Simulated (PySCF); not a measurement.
Molecule: dimethylphosphine (SMILES CPC).

Geometry:
```
atom   x (Å)   y (Å)   z (Å)
  C1   1.442   0.246  -0.105
  P2   0.272  -0.398   1.181
  C3  -1.339   0.168   0.458
  H4   2.445  -0.172   0.069
  H5   1.518   1.340  -0.001
  H6   1.132   0.011  -1.135
  H7   0.213  -1.745   0.702
  H8  -2.170  -0.287   1.017
  H9  -1.449  -0.079  -0.609
 H10  -1.419   1.259   0.577
```

Spin–spin couplings on one PBE0-D3(BJ)/def2-SVP geometry, PySCF, gas phase, non-relativistic, equivalent pairs averaged (spin–dipole term only in couplings to heteroatoms); isotopes ³¹P, ¹H, ¹³C; basis pcJ-1.

Reference values (Hz): ¹J(P2,H7) = 191.6 (measured; solution; E. Pretsch, P. Bühlmann, M. Badertscher, Structure Determination of Organic Compounds, 4th ed., Springer 2009); ²J(P2,H4) = 3.6 (measured; solution; E. Pretsch, P. Bühlmann, M. Badertscher, Structure Determination of Organic Compounds, 4th ed., Springer 2009); ¹J(P2,C1) = 11.6 (measured; solution; Frank Julian Weigert, Carbon-13 Magnetic Resonance Spectroscopy, Ph.D. thesis, California Institute of Technology, 1968).

How do the couplings (Hz) change with the functional? Times are CPU seconds on 1 thread of an Arm Neoverse V1, shared host.

Answers


| functional | functions | ¹J(P2,H7) | ²J(P2,H4) | ¹J(P2,C1) | mean abs. error | core-s |
| --- | --- | --- | --- | --- | --- | --- |
| HF | 155 | 268.6 | -10.3 | 57.3 | 43.1 | 5.8 |
| LDA | 155 | 123.1 | 12.0 | -44.7 | 36.7 | 7 |
| PBE | 155 | 128.5 | 11.5 | -38.5 | 32.6 | 9.4 |
| KT2 | 155 | 170.7 | 10.9 | -32.7 | 16.5 | 9.9 |
| PBE0 | 155 | 155.3 | 7.8 | -22.0 | 17.0 | 10 |
| B97-2 | 155 | 188.4 | 9.0 | -7.6 | 4.2 | 9.1 |
| CAM-B3LYP | 155 | 159.5 | 9.5 | -20.8 | 15.7 | 12 |

Errors compare magnitudes, without vibrational corrections, and the largest couplings weigh most in the mean. Closest: B97-2; furthest: HF.
